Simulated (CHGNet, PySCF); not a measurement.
Rock-salt LiH, lattice constant a

Reference value: 3.979 Å (measured, static lattice: zero-point anharmonic expansion removed; as tabulated in Mejia-Rodriguez and Trickey (2018), arXiv:1807.09216).

| level (code) | value (Å) |
|---|---|
| CHGNet-r²SCAN | 3.994 |
| PBE (PySCF) | 4.006 ± 0.02 |
| PBE0 (PySCF) | … |
| Hartree–Fock (PySCF) | 4.097 ± 0.02 |
| MP2 (PySCF) | 4.009 ± 0.02 |

Task: Fill in the missing entries.

Result: 
- PBE0 (PySCF), value (Å): 3.999 ± 0.02

Errors against the reference: CHGNet-r²SCAN +0.38 %, PBE +0.68 %, PBE0 +0.50 %, Hartree–Fock +2.97 %, MP2 +0.75 %.

CHGNet-r²SCAN, PBE0, PBE and MP2 lie too close together for their bars of 0.02 Å to tell which comes nearest. Hartree–Fock (+2.97 %) clearly misses by most. Within 2 %: CHGNet-r²SCAN, PBE, PBE0, MP2. All 5 levels lie above the reference.

Published values of wave-function and many-body methods: 4.061 ± 0.001 Å (published DMC value, zero-point energy included (PBE phonons), all-electron; Binnie et al. (2010), arXiv:1007.3687). As it includes zero-point expansion, it can't be set directly against the static reference.

MP2 here leaves the Li 1s shell uncorrelated, which adds to its miss. PBE, Hartree–Fock and MP2 carry an all-electron correction to their pseudopotentials; PBE0 does not.

A ± on a computed value is a rough bar: the spread of its extrapolation, a floor set from checks against published values, or a statistical error.

Machine-learned potentials (CHGNet-r²SCAN) are trained on DFT data: a solid inside that data is no test of them.

Differences are worked out from the printed values.
